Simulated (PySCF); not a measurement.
**C3H4O (SMILES O=C1CC1): a chain of runs**

We compute a structure relaxation (HF/aug-cc-pVDZ), then the harmonic vibrations, then a single-point energy (CCSD(T)/pcseg-0), then ionisation energies (EOM-CCSD/6-31G*) of C3H4O. The job is set up through a Python script.

The calculation is run with PySCF 2.14.0.

**What was measured.**

From NIST CCCBDB, for the gas: dipole moment 2.67 D.

The results are compared with them further down.

## 1. The system as given

C3H4O: 8 atoms, total charge 0, spin state singlet. As SMILES, `O=C1CC1`. The shape comes from a force field and isn't a relaxed structure. The run starts from this shape.

Bond lengths: O1–C2 1.152 Å, C2–C3 1.382 Å, C2–C4 1.437 Å, C3–C4 1.576 Å, C3–H5 1.081 Å, C3–H6 1.112 Å, C4–H7 1.087 Å, C4–H8 1.063 Å. Some angles: O1–C2–C3 145.4°, O1–C2–C4 146.5°, C3–C2–C4 68.0°, C2–C3–C4 57.7°, C2–C4–C3 54.3°, C2–C3–H5 120.0°, C2–C3–H6 117.4°, C4–C3–H5 119.0°, C4–C3–H6 116.7°, C2–C4–H7 114.1°.

## 2. A geometry optimisation at HF/aug-cc-pVDZ (density fitting with aug-cc-pvtz-jkfit) (run 1)

job.py

```python
# O=C1CC1
from pyscf import gto, scf
from pyscf.geomopt.geometric_solver import kernel as optimise

mol = gto.M(
    atom='''
O     -1.745800     0.469800     0.826100
C     -0.741300     0.203800     0.329800
C      0.520200     0.660000    -0.000600
C      0.060700    -0.821900    -0.277700
H      0.649300     1.333700    -0.835500
H      1.243300     0.812300     0.830200
H     -0.251100    -1.092700    -1.283500
H      0.356900    -1.622200     0.355400
''',
    max_memory=1860,
    charge=0,
    basis='aug-cc-pvdz',
    verbose=4,
)

mf = scf.RHF(mol)
mf = mf.density_fit(auxbasis='aug-cc-pvtz-jkfit')
converged, mol_eq = optimise(mf, maxsteps=100, convergence_set='GAU_TIGHT')
print('converged:', converged)
print(mol_eq.tostring())

mf.reset(mol_eq)
mol = mol_eq
mf.kernel()
e_tot = mf.e_tot
print('E = %.10f Eh' % e_tot)
```

Run with:

```sh
OMP_NUM_THREADS=1 python job.py
```

The program printed:

```text
PySCF version 2.14.0

[... 83 lines left out ...]
> Convergence Criteria:
[... 81 lines left out ...]
Step    0 : Gradient = 3.938e-02/7.542e-02 (rms/max) Energy = -190.7410415863
[... 256 lines left out ...]
converged SCF energy = -190.751549820745
[... 257 lines left out ...]
converged SCF energy = -190.75157092406
[... 235 lines left out ...]
converged SCF energy = -190.751571556987
[... 119 lines left out ...]
converged SCF energy = -190.75157155786
E = -190.7515715579 Eh
```

Run time: 40 s. Hardware: 1 thread of Arm Neoverse V1, shared host; peak memory 0.31 GiB.

Steps, from the record of the run:

```
step  energy from the first frame kept (eV)  largest force (eV/Å)
   0                                 0.0000                3.8784
   1                                -0.2653                0.7366
   2                                -0.2821                0.3045
   3                                -0.2852                0.1169
   4                                -0.2859                0.0836
   5                                -0.2862                0.0649
   6                                -0.2864                0.0375
   7                                -0.2865                0.0141
   8                                -0.2865                0.0096
   9                                -0.2865                0.0093
  10                                -0.2865                0.0066
  11                                -0.2865                0.0024
  12                                -0.2865                0.0005
  13                                -0.2865                0.0002
```

After the run. Bond lengths: O1–C2 1.179 Å, C2–C3 1.464 Å, C2–C4 1.464 Å, C3–C4 1.565 Å, C3–H5 1.082 Å, C3–H6 1.082 Å, C4–H7 1.082 Å, C4–H8 1.082 Å. Some angles: O1–C2–C3 147.7°, O1–C2–C4 147.7°, C3–C2–C4 64.6°, C2–C3–C4 57.7°, C2–C4–C3 57.7°, C2–C3–H5 118.5°, C2–C3–H6 118.5°, C4–C3–H5 117.5°, C4–C3–H6 117.5°, C2–C4–H7 118.5°.

## 3. The harmonic vibrations at HF/aug-cc-pVDZ (density fitting with aug-cc-pvtz-jkfit) (run 2)

input.py

```python
import numpy
from pyscf import gto, symm
from pyscf.hessian import thermo

mol = gto.M(
    atom='''
O   -1.306528   0.356161   0.604049
C   -0.267711   0.072979   0.123764
C    1.083253   0.500663  -0.243719
C    0.561779  -0.949101  -0.516827
H    1.202392   1.157356  -1.095253
H    1.815387   0.628333   0.542556
H    0.347963  -1.218066  -1.542736
H    0.960958  -1.747089   0.095073
''',
    basis='aug-cc-pvdz',
    max_memory=1860,
    verbose=4,
)

myscf = mol.RHF()
myscf = myscf.density_fit(auxbasis='aug-cc-pvtz-jkfit')
myscf.kernel()

energy = myscf.e_tot
print('E(%s) = %.9f' % ('HF', energy))
hess = myscf.Hessian().kernel()
modes = thermo.harmonic_analysis(mol, hess)
print('frequencies (1/cm)', numpy.round(modes['freq_wavenumber'], 1))
symm.geom.TOLERANCE = 1e-3  # for the symmetry number
th = thermo.thermo(myscf, modes['freq_au'], 1200, 101325)
thermo.dump_thermo(mol, th)
```

Run with:

```sh
OMP_NUM_THREADS=1 python input.py
```

The program printed:

```text
PySCF version 2.14.0

[... 65 lines left out ...]
converged SCF energy = -190.751571558048
[... 17 lines left out ...]
Gibbs free energy [Eh] -190.82862
```

It took 2.5 min on 1 thread of Arm Neoverse V1, shared host; peak memory 1.4 GiB.

## 4. A single-point energy at CCSD(T)/pcseg-0 (run 3)

job.py

```python
from pyscf import gto, scf, cc

molecule = gto.Mole()
molecule.atom = '''
O     -1.844698     0.498865     0.851186
C     -0.805881     0.215683     0.370901
C      0.545091     0.643361     0.003436
C      0.023614    -0.806402    -0.269670
H      0.664272     1.300056    -0.848089
H      1.277199     0.771013     0.789740
H     -0.190164    -1.075405    -1.295576
H      0.422769    -1.604371     0.342273
'''
molecule.verbose = 3
molecule.max_memory = 1860
molecule.basis = 'pcseg-0'
molecule.charge = 0
molecule.spin = 0
molecule.build()

hf = scf.RHF(molecule)
hf.kernel()

mycc = cc.CCSD(hf, frozen=4)
mycc.kernel()
e_t = mycc.ccsd_t()
e_final = mycc.e_tot + e_t
print('E = %.10f Eh' % e_final)
```

Run with:

```sh
OMP_NUM_THREADS=1 python job.py
```

The program printed:

```text
converged SCF energy = -190.139617752447
E(CCSD) = -190.5583511077134  E_corr = -0.4187333552661586
CCSD(T) correction = -0.0138692090000812
E = -190.5722203167 Eh
```

Wall time 2.2 s (1 thread of Arm Neoverse V1, shared host); peak memory 0.13 GiB.

## 5. Ionisation energies at EOM-CCSD/6-31G(d) (spherical functions, root kind ip) (run 4)

start.xyz

```xyz
8
C3H4O
O     -1.844698     0.498865     0.851186
C     -0.805881     0.215683     0.370901
C      0.545091     0.643361     0.003436
C      0.023614    -0.806402    -0.269670
H      0.664272     1.300056    -0.848089
H      1.277199     0.771013     0.789740
H     -0.190164    -1.075405    -1.295576
H      0.422769    -1.604371     0.342273
```

calc.py

```python
import numpy
from pyscf import gto, scf, cc

mol = gto.Mole()
mol.atom = 'start.xyz'
mol.max_memory = 1860
mol.verbose = 3
mol.basis = '6-31g*'
mol.build()

myscf = scf.RHF(mol)
myscf.kernel()

mycc = cc.CCSD(myscf, frozen=4)
mycc.kernel()
e_tot = mycc.e_tot
print('E(%s) = %.9f' % ('EOM-CCSD', e_tot))

e, vec = mycc.ipccsd(nroots=3)
roots = numpy.atleast_1d(e) * 27.211386
print('EOM-IP-CCSD roots (eV)')
for i, w in enumerate(roots, 1):
    print('%3d %10.4f' % (i, w))
```

Run with:

```sh
OMP_NUM_THREADS=1 python calc.py
```

The program printed:

```text
converged SCF energy = -190.725262769575
E(CCSD) = -191.3009911316866  E_corr = -0.575728362111469
E(EOM-CCSD) = -191.300991132
EOM-IP-CCSD roots (eV)
  1     8.9738
  2    11.7441
  3    13.7797
```

Wall time 7.2 s (1 thread of Arm Neoverse V1, shared host); peak memory 0.23 GiB.

## 6. What came out

| quantity | value |
| --- | --- |
| run 1, HF/aug-cc-pVDZ: total energy at the end | -190.75157 Eh |
| run 1, HF/aug-cc-pVDZ: dipole moment | 3.32 D |
| run 1, HF/aug-cc-pVDZ: HOMO energy | -10.50 eV |
| run 1, HF/aug-cc-pVDZ: LUMO energy | 0.90 eV |
| run 1, HF/aug-cc-pVDZ: HOMO–LUMO gap | 11.39 eV |
| run 2, HF/aug-cc-pVDZ: lowest harmonic wavenumber | 369 cm⁻¹ |
| run 2, HF/aug-cc-pVDZ: highest harmonic wavenumber | 3367 cm⁻¹ |
| run 2, HF/aug-cc-pVDZ: zero-point energy | 170.5 kJ/mol |
| run 2, HF/aug-cc-pVDZ: ideal-gas entropy at 1200 K (symmetry number 2 as used) | 96.8 cal/(mol K) |
| run 3, CCSD(T)/pcseg-0: total energy | -190.57222 Eh |
| run 3, CCSD(T)/pcseg-0: dipole moment (Hartree–Fock density) | 3.18 D |
| run 3, CCSD(T)/pcseg-0: HOMO energy (Hartree–Fock orbitals) | -10.67 eV |
| run 3, CCSD(T)/pcseg-0: LUMO energy (Hartree–Fock orbitals) | 3.42 eV |
| run 3, CCSD(T)/pcseg-0: HOMO–LUMO gap (Hartree–Fock orbitals) | 14.09 eV |
| run 3, CCSD(T)/pcseg-0: correlation energy (4 core orbitals frozen) | -432.6 mEh |
| run 3, CCSD(T)/pcseg-0: (T) correction | -13.87 mEh |
| run 3, CCSD(T)/pcseg-0: T1 diagnostic | 0.013 |
| run 4, EOM-CCSD/6-31G*: ground-state or mean-field energy | -191.30099 Eh |
| run 4, EOM-CCSD/6-31G*: dipole moment (Hartree–Fock density) | 3.12 D |
| run 4, EOM-CCSD/6-31G*: HOMO energy (Hartree–Fock orbitals) | -10.38 eV |
| run 4, EOM-CCSD/6-31G*: LUMO energy (Hartree–Fock orbitals) | 3.87 eV |
| run 4, EOM-CCSD/6-31G*: HOMO–LUMO gap (Hartree–Fock orbitals) | 14.25 eV |
| run 4, EOM-CCSD/6-31G*: correlation energy (4 core orbitals frozen) | -575.7 mEh |
| run 4, EOM-CCSD/6-31G*: T1 diagnostic | 0.014 |
| run 4, EOM-CCSD/6-31G*: first ionisation energy | 8.97 eV |

What this shows: The optimisation (run 1, HF/aug-cc-pVDZ) took 13 steps and changed the energy by -0.287 eV. All 18 modes (run 2, HF/aug-cc-pVDZ) are real, so the shape is a minimum at this level. At HF/aug-cc-pVDZ: The measured dipole moment is 2.67 D (NIST CCCBDB); the computed value is 0.65 D (25 %) too high. Mulliken charges (run 3, CCSD(T)/pcseg-0) of the mean-field density run from -0.56 on O1 to +0.35 on C2; they depend strongly on the basis. The triples (run 3, CCSD(T)/pcseg-0) make up 3.2 % of the correlation energy.
